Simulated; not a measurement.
# AlSiH₃ (singlet): PBE, BLYP, r2SCAN, PBE0, B3LYP, wB97M-V, B2PLYP, RPA-PBE over vertical spin and charge gaps, cc-pVDZ

How well do these functionals follow the top wave-function level for AlSiH₃ (singlet) over vertical spin and charge gaps?

Program: an electronic-structure code, Gaussian basis. Level of theory: cc-pVDZ, all electrons in the functionals, frozen cores in the correlation of double hybrids and RPA. These are calculated values, not measurements.

The runs, in order: PBE, BLYP, r2SCAN, PBE0, B3LYP, wB97M-V, B2PLYP, RPA-PBE, at charge 0, singlet; charge 0, triplet; charge 1, doublet (not every functional at every point).

3 further runs of the same task are left out: 2 for a known fault of the program, 1 set aside as unsound or not needed.

### 1 The system

The geometry is a PBE0/def2-TZVP stationary point (not a proven minimum).

5 atoms, charge 0, spin multiplicity 1.

Atoms are counted from 1 here; the program's logs count them from 0.

Bond lengths: Si1–Al2 2.263 Å, Si1–H3 1.620 Å, Si1–H4 1.620 Å, Al2–H3 1.904 Å, Al2–H4 1.904 Å, Al2–H5 1.593 Å. Angles: Al2–Si1–H3 55.8°, Al2–Si1–H4 55.8°, H3–Si1–H4 78.5°, Si1–Al2–H3 44.7°, Si1–Al2–H4 44.7°, Si1–Al2–H5 156.6°, H3–Al2–H4 65.1°, H3–Al2–H5 118.2°, H4–Al2–H5 118.2°, Si1–H3–Al2 79.5°, Si1–H4–Al2 79.5°.

No dispersion term is added; wB97M-V holds VV10 nonlocal correlation. B3LYP takes the VWN-RPA correlation.

The geometry shown and the zero of energy belong to the point charge 0, singlet. The yardstick, UCCSDT(Q), and other wave-function levels (R restricted, U unrestricted, valence and pair active spaces) come from earlier runs.

### 2 PBE, charge 0, singlet

in.yaml reads:

```yaml
crystal:
  periodic: [false, false, false]
  atoms:
    - {symbol: Si, position_ang: [-0.006834, 0.000000, 1.147946]}
    - {symbol: Al, position_ang: [-0.074061, 0.000000, -1.113916]}
    - {symbol: H, position_ang: [0.828756, 1.024945, 0.213016]}
    - {symbol: H, position_ang: [0.828757, -1.024944, 0.213016]}
    - {symbol: H, position_ang: [0.515433, 0.000000, -2.594301]}
basis:
  gaussian: {orbitals: cc-pVDZ}
hamiltonian: {xc: {name: PBE}}
output: {orbitals: {seedname: orbitals}}
```

Launch:

```
$ dft run in.yaml --threads 1 --pin off --events-out ev --progress --plain --max-ram 4096MiB --backend cpu
```

The log of the run:

```text
Functional definition: PBE
  name "PBE"
  cite "Perdew, Burke & Ernzerhof, Phys. Rev. Lett. 77, 3865 (1996) doi:10.1103/PhysRevLett.77.3865"
  parent pbe
  parameter kappa = 0.804
  parameter beta = 0.06672455060314922
  exchange = pbe_x(kappa = kappa, mu = beta*pi^2/3)
  correlation = pbe_c(beta = beta)
665 factors; their error is unknown
mean field evaluation 1: about -14511.6343 eV, gradient 1.9e1 eV
mean field evaluation 2: about -14509.4721 eV, gradient 2.8e1 eV
mean field evaluation 4: about -14513.5187 eV, gradient 2.2e0 eV
mean field evaluation 8: about -14513.5421 eV, gradient 3.8e-2 eV
mean field -14513.51766797 eV, -533.3619366823 hartree, gradient 2.5e-5 eV, S^2 0.000000; 0 other end points of the search recorded, 0 dependent functions left out
reference -14513.51770328 eV, -533.3619379800 hartree; 15, 15 occupied and 36, 36 virtual orbitals, 665 factors
Total energy: -14513.51770328 eV, -533.3619379800 hartree
```

It took 0.6 s on 1 thread of AMD EPYC 7R13, shared host.

### 3 PBE, charge 0, triplet

in.yaml: that of step 2 with these lines changed.

```diff
@@ -10,2 +10,3 @@
   gaussian: {orbitals: cc-pVDZ}
+magnetization: {spin_polarized: true, initial_magnetization: 2}
 hamiltonian: {xc: {name: PBE}}
```

Same command.

The log of the run:

```text
Functional definition: PBE
  name "PBE"
  cite "Perdew, Burke & Ernzerhof, Phys. Rev. Lett. 77, 3865 (1996) doi:10.1103/PhysRevLett.77.3865"
  parent pbe
  parameter kappa = 0.804
  parameter beta = 0.06672455060314922
  exchange = pbe_x(kappa = kappa, mu = beta*pi^2/3)
  correlation = pbe_c(beta = beta)
665 factors; their error is unknown
mean field evaluation 1: about -14509.5941 eV, gradient 1.1e1 eV
mean field evaluation 2: about -14509.8975 eV, gradient 9.1e0 eV
mean field evaluation 4: about -14510.8298 eV, gradient 6.8e-1 eV
mean field evaluation 8: about -14510.8341 eV, gradient 1.4e-2 eV
mean field evaluation 16: about -14510.8085 eV, gradient 1.1e-5 eV
mean field evaluation 32: about -14508.7899 eV, gradient 6.1e0 eV
mean field evaluation 64: about -14510.3614 eV, gradient 5.5e0 eV
mean field -14510.80845108 eV, -533.2623747979 hartree, gradient 1.1e-5 eV, S^2 2.006093; 6 other end points of the search recorded, 0 dependent functions left out
reference -14510.80848871 eV, -533.2623761808 hartree; 16, 14 occupied and 35, 37 virtual orbitals, 665 factors
Total energy: -14510.80848871 eV, -533.2623761808 hartree
```

Wall time 3.6 s (1 thread of AMD EPYC 7R13, shared host).

From the report: ⟨S²⟩ of the determinant 2.006 (pure triplet: 2.00).

From charge 0, singlet: +261.4 kJ/mol.

### 4 PBE, charge 1, doublet

in.yaml: that of step 3 with these lines changed.

```diff
@@ -10,3 +10,4 @@
   gaussian: {orbitals: cc-pVDZ}
-magnetization: {spin_polarized: true, initial_magnetization: 2}
+total_charge: 1
+magnetization: {spin_polarized: true, initial_magnetization: 1}
 hamiltonian: {xc: {name: PBE}}
```

The command is unchanged.

The log of the run:

```text
Functional definition: PBE
  name "PBE"
  cite "Perdew, Burke & Ernzerhof, Phys. Rev. Lett. 77, 3865 (1996) doi:10.1103/PhysRevLett.77.3865"
  parent pbe
  parameter kappa = 0.804
  parameter beta = 0.06672455060314922
  exchange = pbe_x(kappa = kappa, mu = beta*pi^2/3)
  correlation = pbe_c(beta = beta)
665 factors; their error is unknown
mean field evaluation 1: about -14502.5587 eV, gradient 1.6e1 eV
mean field evaluation 2: about -14502.9919 eV, gradient 1.4e1 eV
mean field evaluation 4: about -14505.1061 eV, gradient 1.1e0 eV
mean field evaluation 8: about -14505.1209 eV, gradient 4.5e-2 eV
mean field evaluation 16: about -14505.0960 eV, gradient 1.2e-4 eV
mean field -14505.09603968 eV, -533.0524475512 hartree, gradient 2.9e-5 eV, S^2 0.756286; 1 other end points of the search recorded, 0 dependent functions left out
reference -14505.09607637 eV, -533.0524488993 hartree; 15, 14 occupied and 36, 37 virtual orbitals, 665 factors
Total energy: -14505.09607637 eV, -533.0524488993 hartree
```

It took 1.8 s on 1 thread of AMD EPYC 7R13, shared host.

From the report: ⟨S²⟩ of the determinant 0.756 (pure doublet: 0.75).

From charge 0, singlet: +812.6 kJ/mol.

### 5 BLYP, charge 0, singlet

in.yaml: that of step 4 with these lines changed.

```diff
@@ -10,5 +10,2 @@
   gaussian: {orbitals: cc-pVDZ}
-total_charge: 1
-magnetization: {spin_polarized: true, initial_magnetization: 1}
-hamiltonian: {xc: {name: PBE}}
-output: {orbitals: {seedname: orbitals}}
+hamiltonian: {xc: {name: BLYP}}
```

Launched as before.

The log of the run:

```text
Functional definition: BLYP
  name "BLYP"
  cite "Becke, Phys. Rev. A 38, 3098 (1988) doi:10.1103/PhysRevA.38.3098"
  cite "Lee, Yang & Parr, Phys. Rev. B 37, 785 (1988) doi:10.1103/PhysRevB.37.785"
  parameter beta = 0.0042
  parameter a = 0.04918
  parameter b = 0.132
  parameter c = 0.2533
  parameter d = 0.349
  exchange = b88_x(beta = beta)
  correlation = lyp_c(a = a, b = b, c = c, d = d)
665 factors; their error is unknown
mean field evaluation 1: about -14519.0752 eV, gradient 2.1e1 eV
mean field evaluation 2: about -14516.6924 eV, gradient 2.9e1 eV
mean field evaluation 4: about -14521.1739 eV, gradient 2.4e0 eV
mean field evaluation 8: about -14521.2021 eV, gradient 3.6e-2 eV
mean field -14521.17765535 eV, -533.6434360265 hartree, gradient 3.3e-5 eV, S^2 0.000000; 0 other end points of the search recorded, 0 dependent functions left out
reference -14521.17795433 eV, -533.6434470136 hartree; 15, 15 occupied and 36, 36 virtual orbitals, 665 factors
Total energy: -14521.17795433 eV, -533.6434470136 hartree
```

It took 0.6 s on 1 thread of AMD EPYC 7R13, shared host.

### 6 BLYP, charge 0, triplet

in.yaml: that of step 5 with these lines changed.

```diff
@@ -10,2 +10,3 @@
   gaussian: {orbitals: cc-pVDZ}
+magnetization: {spin_polarized: true, initial_magnetization: 2}
 hamiltonian: {xc: {name: BLYP}}
```

Launched as before.

The log of the run (excerpt; [...] marks lines left out):

```text
Functional definition: BLYP
  name "BLYP"
  cite "Becke, Phys. Rev. A 38, 3098 (1988) doi:10.1103/PhysRevA.38.3098"
  cite "Lee, Yang & Parr, Phys. Rev. B 37, 785 (1988) doi:10.1103/PhysRevB.37.785"
[...]
665 factors; their error is unknown
[...]
mean field -14518.39112374 eV, -533.5410328786 hartree, gradient 1.1e-5 eV, S^2 2.005069; 6 other end points of the search recorded, 0 dependent functions left out
reference -14518.39142231 eV, -533.5410438508 hartree; 16, 14 occupied and 35, 37 virtual orbitals, 665 factors
Total energy: -14518.39142231 eV, -533.5410438508 hartree
```

Run time: 3.8 s. Hardware: 1 thread of AMD EPYC 7R13, shared host.

From the report: ⟨S²⟩ of the determinant 2.005 (pure triplet: 2.00).

From charge 0, singlet: +268.9 kJ/mol.

### 7 r2SCAN, charge 0, singlet

in.yaml: that of step 6 with these lines changed.

```diff
@@ -10,3 +10,3 @@
   gaussian: {orbitals: cc-pVDZ}
-magnetization: {spin_polarized: true, initial_magnetization: 2}
-hamiltonian: {xc: {name: BLYP}}
+hamiltonian: {xc: {name: r2SCAN}}
+output: {forces: true}
```

The command is unchanged.

The log of the run (excerpt; [...] marks lines left out):

```text
Functional definition: r2SCAN
  name "r2SCAN"
  cite "Furness, Kaplan, Ning, Perdew & Sun, J. Phys. Chem. Lett. 11, 8208 (2020) doi:10.1021/acs.jpclett.0c02405"
  cite "Furness, Kaplan, Ning, Perdew & Sun, J. Phys. Chem. Lett. 11, 9248 (2020) doi:10.1021/acs.jpclett.0c03077"
  parent r2scan
[...]
665 factors; their error is unknown
[...]
mean field -14519.83378163 eV, -533.5940495781 hartree, gradient 1.3e-5 eV, S^2 0.000000; 0 other end points of the search recorded, 0 dependent functions left out
[...]
reference -14519.83379201 eV, -533.5940499594 hartree; 15, 15 occupied and 36, 36 virtual orbitals, 665 factors
Total energy: -14519.83379201 eV, -533.5940499594 hartree
Atom 0 at    -0.006834     0.000000     1.147946 Å, force    -0.134546    -0.000000     0.487703 eV/Å
Atom 1 at    -0.074061     0.000000    -1.113916 Å, force    -0.086090    -0.000000    -0.264859 eV/Å
Atom 2 at     0.828756     1.024945     0.213016 Å, force     0.088084     0.111126    -0.060343 eV/Å
Atom 3 at     0.828757    -1.024944     0.213016 Å, force     0.088084    -0.111126    -0.060343 eV/Å
Atom 4 at     0.515433     0.000000    -2.594301 Å, force     0.044469     0.000000    -0.102157 eV/Å
Dipole moment:    -0.027304    -0.000000    -0.354008 e Å
```

Wall time 1.4 s (1 thread of AMD EPYC 7R13, shared host).

### 8 r2SCAN, charge 0, triplet

in.yaml: that of step 7 with these lines changed.

```diff
@@ -10,3 +10,3 @@
   gaussian: {orbitals: cc-pVDZ}
+magnetization: {spin_polarized: true, initial_magnetization: 2}
 hamiltonian: {xc: {name: r2SCAN}}
-output: {forces: true}
```

The command is unchanged.

The log of the run:

```text
Functional definition: r2SCAN
  name "r2SCAN"
  cite "Furness, Kaplan, Ning, Perdew & Sun, J. Phys. Chem. Lett. 11, 8208 (2020) doi:10.1021/acs.jpclett.0c02405"
  cite "Furness, Kaplan, Ning, Perdew & Sun, J. Phys. Chem. Lett. 11, 9248 (2020) doi:10.1021/acs.jpclett.0c03077"
  parent r2scan
  parameter k0 = 0.174
  parameter k1 = 0.065
  parameter a1 = 4.9479
  exchange = r2scan_x(k0 = k0, k1 = k1, a1 = a1)
  correlation = r2scan_c
665 factors; their error is unknown
mean field evaluation 1: about -14516.3773 eV, gradient 9.1e0 eV
mean field evaluation 2: about -14516.8114 eV, gradient 6.4e0 eV
mean field evaluation 4: about -14517.2655 eV, gradient 5.8e-1 eV
mean field evaluation 8: about -14517.2435 eV, gradient 7.1e-2 eV
mean field evaluation 16: about -14517.2436 eV, gradient 7.6e-5 eV
mean field evaluation 32: about -14517.0771 eV, gradient 3.1e0 eV
mean field -14517.24355695 eV, -533.4988605768 hartree, gradient 1.7e-5 eV, S^2 2.011411; 5 other end points of the search recorded, 0 dependent functions left out
reference -14517.24357085 eV, -533.4988610877 hartree; 16, 14 occupied and 35, 37 virtual orbitals, 665 factors
Total energy: -14517.24357085 eV, -533.4988610877 hartree
```

Wall time 6.5 s (1 thread of AMD EPYC 7R13, shared host).

From the report: ⟨S²⟩ of the determinant 2.011 (pure triplet: 2.00).

From charge 0, singlet: +249.9 kJ/mol.

### 9 r2SCAN, charge 1, doublet

in.yaml: that of step 8 with these lines changed.

```diff
@@ -10,3 +10,5 @@
   gaussian: {orbitals: cc-pVDZ}
-magnetization: {spin_polarized: true, initial_magnetization: 2}
+total_charge: 1
+magnetization: {spin_polarized: true, initial_magnetization: 1}
 hamiltonian: {xc: {name: r2SCAN}}
+output: {forces: true}
```

Same command.

The log of the run (excerpt; [...] marks lines left out):

```text
Functional definition: r2SCAN
  name "r2SCAN"
  cite "Furness, Kaplan, Ning, Perdew & Sun, J. Phys. Chem. Lett. 11, 8208 (2020) doi:10.1021/acs.jpclett.0c02405"
  cite "Furness, Kaplan, Ning, Perdew & Sun, J. Phys. Chem. Lett. 11, 9248 (2020) doi:10.1021/acs.jpclett.0c03077"
  parent r2scan
[...]
665 factors; their error is unknown
[...]
mean field -14511.43759140 eV, -533.2854952784 hartree, gradient 4.5e-5 eV, S^2 0.765452; 3 other end points of the search recorded, 0 dependent functions left out
[...]
reference -14511.43760487 eV, -533.2854957734 hartree; 15, 14 occupied and 36, 37 virtual orbitals, 665 factors
Total energy: -14511.43760487 eV, -533.2854957734 hartree
Atom 0 at    -0.006834     0.000000     1.147946 Å, force    -0.171831     0.000000     1.855030 eV/Å
Atom 1 at    -0.074061     0.000000    -1.113916 Å, force     1.246679     0.000001    -1.095897 eV/Å
Atom 2 at     0.828756     1.024945     0.213016 Å, force    -0.322056     0.127153    -0.451442 eV/Å
Atom 3 at     0.828757    -1.024944     0.213016 Å, force    -0.322055    -0.127153    -0.451442 eV/Å
Atom 4 at     0.515433     0.000000    -2.594301 Å, force    -0.430737    -0.000000     0.143751 eV/Å
Dipole moment:    -0.091732    -0.000000    -0.349659 e Å
```

Run time: 4.5 s. Hardware: 1 thread of AMD EPYC 7R13, shared host.

From the report: ⟨S²⟩ of the determinant 0.765 (pure doublet: 0.75).

From charge 0, singlet: +810.1 kJ/mol.

### 10 PBE0, charge 0, singlet

in.yaml: that of step 9 with these lines changed.

```diff
@@ -10,5 +10,3 @@
   gaussian: {orbitals: cc-pVDZ}
-total_charge: 1
-magnetization: {spin_polarized: true, initial_magnetization: 1}
-hamiltonian: {xc: {name: r2SCAN}}
-output: {forces: true}
+hamiltonian: {xc: {name: PBE0}}
+output: {forces: true, orbitals: {seedname: orbitals}}
```

The command is unchanged.

The log of the run (excerpt; [...] marks lines left out):

```text
Functional definition: PBE0
  name "PBE0"
  cite "Adamo & Barone, J. Chem. Phys. 110, 6158 (1999) doi:10.1063/1.478522"
  cite "Perdew, Burke & Ernzerhof, Phys. Rev. Lett. 77, 3865 (1996) doi:10.1103/PhysRevLett.77.3865"
  parent pbe
[...]
495 factors; integrals over basis functions are off by at most 9.2e-4 eV
[...]
mean field -14514.91839034 eV, -533.4134122799 hartree, gradient 2.5e-5 eV, S^2 0.000000; 0 other end points of the search recorded, 0 dependent functions left out
[...]
reference -14514.91841679 eV, -533.4134132520 hartree; 15, 15 occupied and 36, 36 virtual orbitals, 495 factors
Total energy: -14514.91841679 eV, -533.4134132520 hartree
Atom 0 at    -0.006834     0.000000     1.147946 Å, force    -0.155694    -0.000000     0.401600 eV/Å
Atom 1 at    -0.074061     0.000000    -1.113916 Å, force    -0.136894    -0.000000    -0.227382 eV/Å
Atom 2 at     0.828756     1.024945     0.213016 Å, force     0.123003     0.156502    -0.030295 eV/Å
Atom 3 at     0.828757    -1.024944     0.213016 Å, force     0.123003    -0.156502    -0.030295 eV/Å
Atom 4 at     0.515433     0.000000    -2.594301 Å, force     0.046582     0.000000    -0.113628 eV/Å
Dipole moment:    -0.035907    -0.000000    -0.348137 e Å
```

Run time: 0.88 s. Hardware: 1 thread of AMD EPYC 7R13, shared host.

### 11 PBE0, charge 0, triplet

in.yaml: that of step 10 with these lines changed.

```diff
@@ -10,3 +10,4 @@
   gaussian: {orbitals: cc-pVDZ}
+magnetization: {spin_polarized: true, initial_magnetization: 2}
 hamiltonian: {xc: {name: PBE0}}
-output: {forces: true, orbitals: {seedname: orbitals}}
+output: {orbitals: {seedname: orbitals}}
```

Launched as before.

The log of the run:

```text
Functional definition: PBE0
  name "PBE0"
  cite "Adamo & Barone, J. Chem. Phys. 110, 6158 (1999) doi:10.1063/1.478522"
  cite "Perdew, Burke & Ernzerhof, Phys. Rev. Lett. 77, 3865 (1996) doi:10.1103/PhysRevLett.77.3865"
  parent pbe
  parameter a = 0.25
  parameter kappa = 0.804
  parameter beta = 0.06672455060314922
  exchange = (1 - a)*pbe_x(kappa = kappa, mu = beta*pi^2/3) + a*exact_x
  correlation = pbe_c(beta = beta)
495 factors; integrals over basis functions are off by at most 9.2e-4 eV
mean field evaluation 1: about -14511.5765 eV, gradient 7.2e0 eV
mean field evaluation 2: about -14512.0556 eV, gradient 3.5e0 eV
mean field evaluation 4: about -14512.1770 eV, gradient 8.8e-1 eV
mean field evaluation 8: about -14512.2632 eV, gradient 1.5e-1 eV
mean field evaluation 16: about -14512.2648 eV, gradient 1.3e-3 eV
mean field -14512.26481736 eV, -533.3158952716 hartree, gradient 3.6e-5 eV, S^2 2.008525; 1 other end points of the search recorded, 0 dependent functions left out
reference -14512.26484562 eV, -533.3158963100 hartree; 16, 14 occupied and 35, 37 virtual orbitals, 495 factors
Total energy: -14512.26484562 eV, -533.3158963100 hartree
```

Wall time 1.9 s (1 thread of AMD EPYC 7R13, shared host).

From the report: ⟨S²⟩ of the determinant 2.009 (pure triplet: 2.00).

From charge 0, singlet: +256.0 kJ/mol.

### 12 PBE0, charge 1, doublet

in.yaml: that of step 11 with these lines changed.

```diff
@@ -10,4 +10,5 @@
   gaussian: {orbitals: cc-pVDZ}
-magnetization: {spin_polarized: true, initial_magnetization: 2}
+total_charge: 1
+magnetization: {spin_polarized: true, initial_magnetization: 1}
 hamiltonian: {xc: {name: PBE0}}
-output: {orbitals: {seedname: orbitals}}
+output: {forces: true, orbitals: {seedname: orbitals}}
```

Launched as before.

The log of the run (excerpt; [...] marks lines left out):

```text
Functional definition: PBE0
  name "PBE0"
  cite "Adamo & Barone, J. Chem. Phys. 110, 6158 (1999) doi:10.1063/1.478522"
  cite "Perdew, Burke & Ernzerhof, Phys. Rev. Lett. 77, 3865 (1996) doi:10.1103/PhysRevLett.77.3865"
  parent pbe
[...]
495 factors; integrals over basis functions are off by at most 9.2e-4 eV
[...]
mean field -14506.49623994 eV, -533.1039039613 hartree, gradient 6.1e-5 eV, S^2 0.760515; 2 other end points of the search recorded, 0 dependent functions left out
[...]
reference -14506.49626739 eV, -533.1039049702 hartree; 15, 14 occupied and 36, 37 virtual orbitals, 495 factors
Total energy: -14506.49626739 eV, -533.1039049702 hartree
Atom 0 at    -0.006834     0.000000     1.147946 Å, force    -0.182540     0.000000     1.904335 eV/Å
Atom 1 at    -0.074061     0.000000    -1.113916 Å, force     1.242144     0.000001    -1.092482 eV/Å
Atom 2 at     0.828756     1.024945     0.213016 Å, force    -0.319390     0.182593    -0.457912 eV/Å
Atom 3 at     0.828757    -1.024944     0.213016 Å, force    -0.319389    -0.182593    -0.457912 eV/Å
Atom 4 at     0.515433     0.000000    -2.594301 Å, force    -0.420825    -0.000000     0.103971 eV/Å
Dipole moment:    -0.097306    -0.000000    -0.359295 e Å
```

It took 2.3 s on 1 thread of AMD EPYC 7R13, shared host.

From the report: ⟨S²⟩ of the determinant 0.761 (pure doublet: 0.75).

From charge 0, singlet: +812.6 kJ/mol.

### 13 B3LYP, charge 0, singlet

in.yaml: that of step 12 with these lines changed.

```diff
@@ -10,5 +10,2 @@
   gaussian: {orbitals: cc-pVDZ}
-total_charge: 1
-magnetization: {spin_polarized: true, initial_magnetization: 1}
-hamiltonian: {xc: {name: PBE0}}
-output: {forces: true, orbitals: {seedname: orbitals}}
+hamiltonian: {xc: {name: B3LYP}}
```

The command is unchanged.

The log of the run (excerpt; [...] marks lines left out):

```text
Functional definition: B3LYP
  name "B3LYP"
  cite "Stephens, Devlin, Chabalowski & Frisch, J. Phys. Chem. 98, 11623 (1994) doi:10.1021/j100096a001"
  cite "Becke, Phys. Rev. A 38, 3098 (1988) doi:10.1103/PhysRevA.38.3098"
  cite "Lee, Yang & Parr, Phys. Rev. B 37, 785 (1988) doi:10.1103/PhysRevB.37.785"
  cite "Vosko, Wilk & Nusair, Can. J. Phys. 58, 1200 (1980) doi:10.1139/p80-159"
[...]
495 factors; integrals over basis functions are off by at most 9.2e-4 eV
[...]
mean field -14522.54663109 eV, -533.6937449569 hartree, gradient 2.8e-5 eV, S^2 0.000000; 0 other end points of the search recorded, 0 dependent functions left out
reference -14522.54685417 eV, -533.6937531550 hartree; 15, 15 occupied and 36, 36 virtual orbitals, 495 factors
Total energy: -14522.54685417 eV, -533.6937531550 hartree
```

Run time: 0.75 s. Hardware: 1 thread of AMD EPYC 7R13, shared host.

### 14 B3LYP, charge 0, triplet

in.yaml: that of step 13 with these lines changed.

```diff
@@ -10,2 +10,3 @@
   gaussian: {orbitals: cc-pVDZ}
+magnetization: {spin_polarized: true, initial_magnetization: 2}
 hamiltonian: {xc: {name: B3LYP}}
```

Launched as before.

The log of the run (excerpt; [...] marks lines left out):

```text
Functional definition: B3LYP
  name "B3LYP"
  cite "Stephens, Devlin, Chabalowski & Frisch, J. Phys. Chem. 98, 11623 (1994) doi:10.1021/j100096a001"
  cite "Becke, Phys. Rev. A 38, 3098 (1988) doi:10.1103/PhysRevA.38.3098"
  cite "Lee, Yang & Parr, Phys. Rev. B 37, 785 (1988) doi:10.1103/PhysRevB.37.785"
  cite "Vosko, Wilk & Nusair, Can. J. Phys. 58, 1200 (1980) doi:10.1139/p80-159"
[...]
495 factors; integrals over basis functions are off by at most 9.2e-4 eV
[...]
mean field -14519.78714208 eV, -533.5923356063 hartree, gradient 2.9e-5 eV, S^2 2.006624; 1 other end points of the search recorded, 0 dependent functions left out
reference -14519.78736501 eV, -533.5923437987 hartree; 16, 14 occupied and 35, 37 virtual orbitals, 495 factors
Total energy: -14519.78736501 eV, -533.5923437987 hartree
```

Run time: 1.9 s. Hardware: 1 thread of AMD EPYC 7R13, shared host.

From the report: ⟨S²⟩ of the determinant 2.007 (pure triplet: 2.00).

From charge 0, singlet: +266.3 kJ/mol.

[end of part 1 of 2]
